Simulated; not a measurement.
We consider zinc-blende ZnTe, described by PBEsol (PAW).

Settings: plane-wave cutoff 520 eV, 10×10×10 k mesh, Fermi–Dirac smearing 0.01 eV, scalar-relativistic PAW data made under PBE.

The direct gap at Γ against volume; x = 100 ln(V/27.898 Å³). One gap is withheld.

```tsv
V (Å³/atom)	x	gap (eV)
26.224	-6.19	1.542
26.782	-4.08	1.437
27.340	-2.02	1.336
27.898	0.00	1.240
28.456	1.98	1.147
29.014	3.92	1.058
29.571	5.82	?
```

Task: Fit a straight line to the rows shown, give the volume deformation potential and predict the withheld gap.

Result: Means of the 6 rows: x̄ = -1.065, ȳ = 1.2933 eV. Σ(x − x̄)(y − ȳ) = -3.4238 and Σ(x − x̄)² = 71.524, so the slope is -0.0479 eV per unit of x, and dE_g/d ln V = -4.8 eV. At x = 5.82: 1.2933 + (-0.0479) × (5.82 − (-1.065)) = 0.964 eV. The run gives 0.972 eV, 0.008 eV above the line, as the curve bends the same way over all rows.

Measured, for comparison: band gap 2.43 eV (zero-point renormalisation of 40 meV (experimental, the table's column) added back, direct; as tabulated in Miglio et al. (2020), arXiv:2011.12765).

Spin–orbit coupling is not included; with these elements it can move the gap by several tenths of an eV or more.

The program is a first-principles code.
